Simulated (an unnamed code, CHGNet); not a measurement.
## Enthalpy of formation of B20 (FeSi-type) RuSi: levels of theory against measurement

Reference value: -0.602 ± 0.02 eV/atom (measured, 298 K, copied from a table, unchecked, not corrected to a static lattice; as tabulated in Wang et al. (2021), doi:10.1038/s41598-021-94550-5).

**Question.** What do CHGNet 0.3.0, LDA, PBE, PBEsol, r²SCAN, HSE06, PBE0 give, and how far is each from the reference?

**Answer.** 
```
level (code)           value (eV/atom)  difference (eV/atom)
---------------------  ---------------  --------------------
CHGNet 0.3.0 (CHGNet)           -0.723                -0.121
LDA (unnamed code)                    -0.695                -0.093
PBE (unnamed code)                    -0.634                -0.032
PBEsol (unnamed code)                 -0.706                -0.104
r²SCAN (unnamed code)                 -0.661                -0.059
HSE06 (unnamed code)                  -0.861                -0.259
PBE0 (unnamed code)                   -0.903                -0.301
```

Nearest, and too close to rank with a margin of 0.050 eV/atom (twice that across the reference) picked here for doubts on the reference and the settings, and for temperature and zero-point motion: PBE (-0.032 eV/atom), r²SCAN (-0.059 eV/atom). Farthest off, and too close to rank by the same margin: PBE0 (-0.301 eV/atom), HSE06 (-0.259 eV/atom). Within 0.2 eV/atom: CHGNet 0.3.0, LDA, PBE, PBEsol, r²SCAN.

The measured value isn't corrected to a static lattice, so vibrations enter the comparison.  CHGNet 0.3.0: the energies of CHGNet 0.3.0 hold corrections fitted to measured formation enthalpies. Each level is taken at its own relaxed cell. Cutoffs and k meshes differ between the levels. The unnamed code's density-functional and Hartree–Fock values are scalar-relativistic unless marked +SOC, with PAW data made under PBE.

Machine-learned potentials (CHGNet 0.3.0) are trained on DFT data, which may include these solids.

Differences are worked out from the printed values.

The unnamed code is an electronic-structure program.
